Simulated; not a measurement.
# SiPH2 (sextet): one geometry, many settings

What do other methods and options give for SiPH2 (sextet) at this geometry, and how long do they take?

Program: an electronic-structure code, Gaussian basis. Level of theory: the settings change from run to run. These are calculated values, not measurements.

24 further runs of the same task are left out: 8 that didn't finish, 16 set aside as unsound or not needed.

**1. The geometry**

The geometry is a PBE0/def2-TZVP stationary point (not a proven minimum) of the parent state, kept for this charge and spin.

4 atoms, charge 0, spin multiplicity 6.

Atoms are counted from 1 here; the program's logs count them from 0.

Bond lengths: Si1–P2 2.275 Å, Si1–H3 1.499 Å, P2–H4 1.427 Å. Angles: P2–Si1–H3 115.3°, Si1–P2–H4 96.5°.

**2. MP2 on ROHF/cc-pVDZ**

The input, in.yaml:

```yaml
crystal:
  periodic: [false, false, false]
  atoms:
    - {symbol: Si, position_ang: [-0.059994, -0.083342, 1.179230]}
    - {symbol: P, position_ang: [0.000332, 0.090462, -1.088224]}
    - {symbol: H, position_ang: [0.995175, 0.691262, 1.910267]}
    - {symbol: H, position_ang: [0.666308, -1.148881, -1.327757]}
basis:
  gaussian: {orbitals: cc-pVDZ}
magnetization: {spin_polarized: false, initial_magnetization: 5}
correlation: {method: mp2, electrons: outside_noble_gas}
scf: {lower_state_search: light}
```

On the command line:

```console
$ dft run in.yaml --threads 1 --pin off --events-out ev --progress --plain --max-ram 2393MiB
```

The log of the run:

```text
Functional definition: HF
  name "HF"
  cite "Fock, Z. Phys. 61, 126 (1930) doi:10.1007/BF01340294"
  parent pbe
  exchange = exact_x
  correlation = 0
466 factors; integrals over basis functions are off by at most 1.0e-3 eV
mean field evaluation 1: about -17156.1646 eV, gradient 1.0e1 eV
mean field evaluation 2: about -17156.1770 eV, gradient 1.0e1 eV
mean field evaluation 4: about -17157.5477 eV, gradient 1.9e0 eV
mean field evaluation 8: about -17157.6885 eV, gradient 2.8e-1 eV
mean field evaluation 16: about -17157.5012 eV, gradient 1.0e0 eV
mean field evaluation 32: about -17157.2694 eV, gradient 2.1e0 eV
mean field -17157.69482295 eV, -630.5336548403 hartree, gradient 1.4e-6 eV, S^2 8.750000; 7 other end points of the search recorded, 0 dependent functions left out
mean field evaluation 64: about -17157.6755 eV, gradient 2.0e0 eV
10 core orbitals not correlated: weight in the atoms' cores, before any rotation towards them, 1.000 or more for the frozen orbitals, at most 0.000 for the correlated occupied ones
reference -17157.69482295 eV, -630.5336548403 hartree; 8, 3 occupied and 28, 33 virtual orbitals, 466 factors
second order -4.08054500 eV of doubles, -0.08595403 eV of singles
Total energy: -17161.86132198 eV, -630.6867708552 hartree
```

Run time: 1.8 s. Hardware: 1 thread of Arm Neoverse V1, shared host.

**3. CCSDT on ROHF/6-31G**

Edit in.yaml of step 2 so:

```diff
@@ -8,5 +8,5 @@
 basis:
-  gaussian: {orbitals: cc-pVDZ}
+  gaussian: {orbitals: 6-31G}
 magnetization: {spin_polarized: false, initial_magnetization: 5}
-correlation: {method: mp2, electrons: outside_noble_gas}
-scf: {lower_state_search: light}
+correlation: {method: ccsdt, electrons: valence}
+scf: {lower_state_search: off}
```

Same command.

The log of the run, shortened:

```text
Functional definition: HF
  name "HF"
  cite "Fock, Z. Phys. 61, 126 (1930) doi:10.1007/BF01340294"
  parent pbe
[...]
624 factors; integrals over basis functions are off by at most 4.9e-8 eV
[...]
mean field -17155.38472657 eV, -630.4487603642 hartree, gradient 5.5e-6 eV, S^2 8.750000; 0 other end points of the search recorded, 0 dependent functions left out
10 core orbitals not correlated: weight in the atoms' cores, before any rotation towards them, 1.000 or more for the frozen orbitals, at most 0.000 for the correlated occupied ones
reference -17155.38472657 eV, -630.4487603642 hartree; 8, 3 occupied and 12, 17 virtual orbitals, 624 factors
second order -1.61411763 eV of doubles, -0.03741950 eV of singles
cycle   1  -2.08148773 eV  change   -4.3e-1 eV  update   6.4e-2
[...]
cycle  20  -2.37524011 eV  change    6.8e-7 eV  update   1.2e-6
Total energy: -17157.75996668 eV, -630.5360488281 hartree
Checks for a lower state left out: stability, starts, cluster_reference, orbital_swaps, neighbouring_geometries, increment
```

It took 2.1 s on 1 thread of Arm Neoverse V1, shared host.

From the report: correlation -2.3752 eV; T1 0.021; largest double amplitude 0.04.

**4. BCCD(T) on ROHF/cc-pVDZ**

Edit in.yaml of step 3 so:

```diff
@@ -8,5 +8,5 @@
 basis:
-  gaussian: {orbitals: 6-31G}
+  gaussian: {orbitals: cc-pVDZ, point_charges: [{charge: 1.00, position_ang: [3.952, 0.986, 0.065]}]}
 magnetization: {spin_polarized: false, initial_magnetization: 5}
-correlation: {method: ccsdt, electrons: valence}
-scf: {lower_state_search: off}
+correlation: {method: bccd_t, electrons: valence}
+output: {forces: true}
```

Launched as before.

The log of the run, shortened:

```text
Functional definition: HF
  name "HF"
  cite "Fock, Z. Phys. 61, 126 (1930) doi:10.1007/BF01340294"
  parent pbe
[...]
466 factors; integrals over basis functions are off by at most 1.0e-3 eV
[...]
mean field -17157.72968416 eV, -630.5349359660 hartree, gradient 2.5e-6 eV, S^2 8.750000; 5 other end points of the search recorded, 0 dependent functions left out
[...]
10 core orbitals not correlated: weight in the atoms' cores, before any rotation towards them, 1.000 or more for the frozen orbitals, at most 0.000 for the correlated occupied ones
reference -17157.72968416 eV, -630.5349359660 hartree; 8, 3 occupied and 28, 33 virtual orbitals, 466 factors
second order -4.05635986 eV of doubles, -0.08745298 eV of singles
cycle   1  -4.87456804 eV  change   -7.3e-1 eV  update   7.2e-2
[...]
cycle  22  -5.15748880 eV  change   -6.7e-8 eV  update   2.9e-7
perturbative correction -0.15351773 eV, -0.0056416726 hartree
[...]
Total energy: -17163.04069069 eV, -630.7301118562 hartree
Atom 0 at    -0.059994    -0.083342     1.179230 Å, force    -0.036455     0.420976     5.373114 eV/Å
Atom 1 at     0.000332     0.090462    -1.088224 Å, force    -0.390117    -0.493280    -5.904711 eV/Å
Atom 2 at     0.995175     0.691262     1.910267 Å, force     0.312160    -0.035058     1.178319 eV/Å
Atom 3 at     0.666308    -1.148881    -1.327757 Å, force     0.153481     0.120312    -0.754501 eV/Å
Dipole moment:    -0.197609    -0.101416    -0.517267 e Å
```

It took 8 s on 1 thread of Arm Neoverse V1, shared host.

From the report: correlation -5.3110 eV; largest double amplitude 0.04.

**5. CCSDT/cc-pVDZ**

Edit in.yaml of step 4 so:

```diff
@@ -8,5 +8,6 @@
 basis:
-  gaussian: {orbitals: cc-pVDZ, point_charges: [{charge: 1.00, position_ang: [3.952, 0.986, 0.065]}]}
+  gaussian: {orbitals: cc-pVDZ}
 magnetization: {spin_polarized: false, initial_magnetization: 5}
-correlation: {method: bccd_t, electrons: valence}
-output: {forces: true}
+hamiltonian: {xc: {name: B3LYP}}
+correlation: {method: ccsdt, electrons: outside_noble_gas}
+scf: {lower_state_search: off}
```

The command is unchanged.

The log of the run, shortened:

```text
Functional definition: B3LYP
  name "B3LYP"
  cite "Stephens, Devlin, Chabalowski & Frisch, J. Phys. Chem. 98, 11623 (1994) doi:10.1021/j100096a001"
  cite "Becke, Phys. Rev. A 38, 3098 (1988) doi:10.1103/PhysRevA.38.3098"
  cite "Lee, Yang & Parr, Phys. Rev. B 37, 785 (1988) doi:10.1103/PhysRevB.37.785"
  cite "Vosko, Wilk & Nusair, Can. J. Phys. 58, 1200 (1980) doi:10.1139/p80-159"
[...]
880 factors; integrals over basis functions are off by at most 1.5e-7 eV
[...]
mean field -17189.95548422 eV, -631.7192122748 hartree, gradient 5.4e-6 eV, S^2 8.750000; 0 other end points of the search recorded, 0 dependent functions left out
10 core orbitals not correlated: weight in the atoms' cores, before any rotation towards them, 1.000 or more for the frozen orbitals, at most 0.000 for the correlated occupied ones
reference -17157.23433283 eV, -630.5167321402 hartree; 8, 3 occupied and 28, 33 virtual orbitals, 880 factors
second order -4.44747313 eV of doubles, -0.27417499 eV of singles
cycle   1  -5.32128971 eV  change   -6.0e-1 eV  update   7.4e-2
[...]
cycle  23  -5.75204827 eV  change   -5.5e-7 eV  update   1.1e-6
Total energy: -17162.98638110 eV, -630.7281160153 hartree
Checks for a lower state left out: stability, starts, cluster_reference, orbital_swaps, neighbouring_geometries, increment
```

It took 26 s on 1 thread of Arm Neoverse V1, shared host.

From the report: correlation -5.7520 eV; T1 0.024; largest double amplitude 0.05. The orbitals are Kohn-Sham ones, so correlation energy and T1 don't compare with those on Hartree-Fock orbitals.

**6. All runs side by side**

Where basis and cores are those of an earlier UCCSDT(Q)/cc-pVDZ run (-17163.0904 eV), and the state is the same kind, the miss against it is given.

```
                                          level         correlated  functions  energy (eV)  from UCCSDT(Q) (meV)   time
                            MP2 on ROHF/cc-pVDZ  outside noble gas         46  -17161.8613                1229.0  1.8 s
                            CCSDT on ROHF/6-31G            valence         30  -17157.7600                        2.1 s
BCCD(T) on ROHF/cc-pVDZ (beside a point charge)            valence         46  -17163.0407                          8 s
              CCSDT/cc-pVDZ (on B3LYP orbitals)  outside noble gas         46  -17162.9864                 104.0   26 s
```

**7. What came out**

| quantity | value |
| --- | --- |
| runs | 4 |
| quickest | MP2 on ROHF/cc-pVDZ, 1.8 s |
| slowest | CCSDT/cc-pVDZ (on B3LYP orbitals), 26 s |

What this shows: Total energies in different bases, with other cores or another treatment of relativity can't be set against each other. CCSDT/cc-pVDZ (on B3LYP orbitals) took 15 times as long as MP2 on ROHF/cc-pVDZ; the jobs differ in more than the method. Among the correlated runs with a miss given, it spans +104 to +1229 meV. Cores frozen from Kohn-Sham orbitals shift the total energy.
